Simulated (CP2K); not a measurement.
**SCl2O2 (sulfuryl chloride): AM1**

Aim: the vertical ionisation energy of SCl2O2 (sulfuryl chloride) at AM1, from 2 runs. 

The calculation is run with CP2K 2026.2.

11 further runs of the same task are left out: 9 that didn't finish, 2 set aside as unsound or not needed.

**Experimental background.**

From NIST CCCBDB, for the gas: dipole moment 1.81 D.

The runs below are set against these values where they give the same quantity.

## (1) Starting point

The species is SCl2O2 (5 atoms), meant as a singlet with charge 0. As SMILES, `O=S(=O)(Cl)Cl`. The shape is that of a PBE0-D4/def2-TZVP optimisation.

Bond lengths: O1–S2 1.415 Å, S2–O3 1.416 Å, S2–Cl4 2.013 Å, S2–Cl5 2.013 Å. Angles: O1–S2–O3 123.0°, O1–S2–Cl4 107.8°, O1–S2–Cl5 107.8°, O3–S2–Cl4 107.8°, O3–S2–Cl5 107.8°, Cl4–S2–Cl5 100.5°.

## (2) The energy at AM1

Contents of molecule.inp:

```
&FORCE_EVAL
  METHOD QS
  &DFT
    CHARGE 0
    MULTIPLICITY 1
    # Quickstep
    &QS
      METHOD AM1
      EPS_DEFAULT 1.0E-10
      &SE
        &COULOMB
          CUTOFF [angstrom] 50
          RC_RANGE [angstrom] 0
        &END
        &EXCHANGE
          CUTOFF [angstrom] 50
          RC_RANGE [angstrom] 0
        &END
      &END
    &END
    &POISSON
      PERIODIC NONE
      POISSON_SOLVER ANALYTIC
    &END
    &SCF
      SCF_GUESS ATOMIC
      EPS_SCF 1.0E-06
      MAX_SCF 100
      ADDED_MOS 4
      &DIAGONALIZATION
        ALGORITHM STANDARD
      &END
      &MIXING
        METHOD DIRECT_P_MIXING
        ALPHA 0.4
      &END
    &END
    # extra output
    &PRINT
      &MOMENTS
        PERIODIC F
        REFERENCE COM
        MAX_MOMENT 1
      &END
      &MO ON
        ENERGIES T
        OCCUPATION_NUMBERS T
        NDIGITS 6
        &EACH
          QS_SCF 0
        &END
        ADD_LAST NUMERIC
      &END
      &HIRSHFELD OFF
      &END
    &END
  &END
  &SUBSYS
    # box in angstrom
    &CELL
      ABC [angstrom] 12.2 12.6 12.8
      PERIODIC NONE
    &END
    &COORD
      O      0.866100     0.300300    -1.246600
      S     -0.068500     0.126800    -0.197800
      O     -1.381700     0.653700    -0.241000
      Cl    -0.209600    -1.845200     0.179900
      Cl     0.793700     0.764400     1.505600
    &END
    &TOPOLOGY
      &CENTER_COORDINATES
      &END
    &END
  &END
&END
&GLOBAL
  PROJECT_NAME molecule
  RUN_TYPE ENERGY
  PRINT_LEVEL MEDIUM
&END
```

Command:

```sh
$ OMP_NUM_THREADS=1 cp2k.psmp -i molecule.inp -o molecule.out
```

Output:

```text
CP2K| version string:                                       CP2K version 2026.2
[...]
 GLOBAL| Method name                                                        CP2K
[...]
 GLOBAL| Run type                                                         ENERGY
[...]
                             - Atoms:                                          5
[...]
                             - Spherical basis functions:                     20
[...]
 Number of electrons:                                                         32
[...]
     1 P_Mix/Diag. 0.40E+00    0.0     0.73253759       -54.2176350442 -5.42E+01
[...]
    14 DIIS/Diag.  0.15E-06    0.0     0.00000030       -58.1318438363 -1.73E-11
  *** SCF run converged in    14 steps ***
  Core-core repulsion energy [eV]:                           2373.99251795103783
  Core Hamiltonian energy [eV]:                             -2650.30028407847840
  Two-electron integral energy [eV]:                        -2611.08030158377142
  Electronic energy [eV]:                                   -3955.84043487036433
  Total energy [eV]:                                        -1581.84791691932605
  Atomic reference energy [eV]:                              1578.88716681749065
  Heat of formation [kcal/mol]:                               -68.27652475121134
[...]
 SE_DIPOLE| Moment [Debye]          0.00065104      -0.00179126       0.00415900
 SE_DIPOLE| Derivative [a.u.]       0.00000000       0.00000000       0.00000000
 ENERGY| Total FORCE_EVAL ( QS ) energy [hartree]            -58.131843836313990
[...]
```

It took 0.28 s on 1 thread of Arm Neoverse V1, shared host.

## (3) The doublet cation at the same level

Contents of job.inp:

```
&FORCE_EVAL
  METHOD QS
  &DFT
    CHARGE 1
    MULTIPLICITY 2
    UNRESTRICTED_KOHN_SHAM T
    &QS
      METHOD AM1
      EPS_DEFAULT 1.0E-10
      &SE
        &COULOMB
          CUTOFF [angstrom] 50
          RC_RANGE [angstrom] 0
        &END COULOMB
        &EXCHANGE
          CUTOFF [angstrom] 50
          RC_RANGE [angstrom] 0
        &END EXCHANGE
      &END SE
    &END QS
    &POISSON
      PERIODIC NONE
      POISSON_SOLVER ANALYTIC
    &END POISSON
    &SCF
      SCF_GUESS ATOMIC
      EPS_SCF 1.0E-06
      MAX_SCF 100
      ADDED_MOS 4
      &DIAGONALIZATION
        ALGORITHM STANDARD
      &END DIAGONALIZATION
      &MIXING
        METHOD DIRECT_P_MIXING
        ALPHA 0.4
      &END MIXING
    &END SCF
    &PRINT
      &MOMENTS
        PERIODIC F
        REFERENCE COM
        MAX_MOMENT 1
      &END MOMENTS
      &MO ON
        ENERGIES T
        OCCUPATION_NUMBERS T
        NDIGITS 6
        &EACH
          QS_SCF 0
        &END EACH
        ADD_LAST NUMERIC
      &END MO
      &HIRSHFELD OFF
      &END HIRSHFELD
    &END PRINT
  &END DFT
  &SUBSYS
    &CELL
      ABC [angstrom] 12.2 12.6 12.8
      PERIODIC NONE
    &END CELL
    &COORD
      O      0.866100     0.300300    -1.246600
      S     -0.068500     0.126800    -0.197800
      O     -1.381700     0.653700    -0.241000
      Cl    -0.209600    -1.845200     0.179900
      Cl     0.793700     0.764400     1.505600
    &END COORD
    &TOPOLOGY
      &CENTER_COORDINATES
      &END CENTER_COORDINATES
    &END TOPOLOGY
  &END SUBSYS
&END FORCE_EVAL

&GLOBAL
  PROJECT job
  RUN_TYPE ENERGY
  PRINT_LEVEL MEDIUM
&END GLOBAL
```

Command:

```sh
$ OMP_NUM_THREADS=1 cp2k.psmp -i job.inp > job.out 2>&1
```

Output:

```text
CP2K| version string:                                       CP2K version 2026.2
[...]
 GLOBAL| Method name                                                        CP2K
[...]
 GLOBAL| Run type                                                         ENERGY
[...]
                             - Atoms:                                          5
[...]
                             - Spherical basis functions:                     20
[...]
 Number of electrons:                                                         16
[...]
     1 P_Mix/Diag. 0.40E+00    0.0     0.38521344       -53.4965198668 -5.35E+01
[...]
    38 DIIS/Diag.  0.36E-06    0.0     0.00000049       -57.6520891493 -3.31E-12
  *** SCF run converged in    38 steps ***
  Core-core repulsion energy [eV]:                           2373.99251795103783
  Core Hamiltonian energy [eV]:                             -2567.69571894510636
  Two-electron integral energy [eV]:                        -2750.17985396027689
  Electronic energy [eV]:                                   -3942.78564592524526
  Total energy [eV]:                                        -1568.79312797420698
  Atomic reference energy [eV]:                              1578.88716681749065
  Heat of formation [kcal/mol]:                               232.77408400523800
[...]
 SE_DIPOLE| Moment [Debye]         -0.42434977       0.78722420      -1.22364467
 SE_DIPOLE| Derivative [a.u.]       0.00000000       0.00000000       0.00000000
 ENERGY| Total FORCE_EVAL ( QS ) energy [hartree]            -57.652089149307372
[...]
```

It took 0.34 s on 1 thread of Arm Neoverse V1, shared host.

## (4) Outcome

At AM1:

| quantity | value |
| --- | --- |
| singlet SCl2O2: total energy | -58.13184 Eh |
| singlet SCl2O2: dipole moment | 0.00 D |
| singlet SCl2O2: HOMO energy | -13.56 eV |
| singlet SCl2O2: LUMO energy | -3.89 eV |
| singlet SCl2O2: HOMO–LUMO gap | 9.67 eV |
| singlet SCl2O2: heat of formation | -68.3 kcal/mol |
| doublet cation: total energy | -57.65209 Eh |
| doublet cation: HOMO energy (highest over α and β) | -18.91 eV |
| doublet cation: LUMO energy (lowest over α and β) | -12.45 eV |
| doublet cation: heat of formation | 232.8 kcal/mol |
| vertical ionisation energy (to the doublet cation) | 13.055 eV |

What this shows: The vertical ionisation energy comes to 13.05 eV (1260 kJ/mol). The measured dipole moment is 1.81 D (NIST CCCBDB); the computed value is 1.81 D (100 %) too low.
